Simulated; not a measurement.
With PBEsol (plane waves, PAW), EuO in the rock salt structure (Fm-3m) relaxes to a = 4.968 Å. O has 6 nearest neighbours from 2.48 Å (octahedral); Eu has 6 nearest neighbours from 2.48 Å (octahedral). Against the elements it lies at -279 kJ/mol of atoms, with no fitted shifts.

Electronic character: metallic (no gap). The magnetic state found is ferromagnetic. The net moment is 3.46 μB per atom.

The bulk modulus is 111 GPa. The elastic constants imply a Debye temperature near 374 K.

Measured, for comparison: gap (eV) 1.12 [compiled measured gap; temperature not stated; sources disagree; as given in Manish Kothakonda, Aaron D. Kaplan, Eric B. Isaacs et al., ACS Materials Au (2022), arXiv:2208.02841] against 0.00 (no spin–orbit coupling); a (Å) 5.127 [0 K or low temperature; 10 K; as given in arXiv:1203.6771] against 4.968; B₀ (GPa) 118 [room temperature; sources disagree; as given in arXiv:1003.2039] against 111. The calculation is for a static lattice.

The PBEsol relaxation kept the symmetry of its start. The final state is ferromagnetic, chosen from 3 collinear starts compared on coarse meshes (ties went to the first, and starts can fall back to one state), not a proven ground state. Textbook magnetic order: ferromagnetic. The 4f shell is in the valence, and the state reached may lie above the lowest one. No Hubbard U is applied. As this level gives no gap, shear constants depend on the k-mesh and smearing (Fermi–Dirac, 0.1 eV here). The references are the lowest solids computed at this level, not always the standard phases (solids in place of the gases). Scalar-relativistic: spin–orbit coupling is off unless named, which matters more the heavier the elements.

Potentials: the later of the program's two PAW sets.
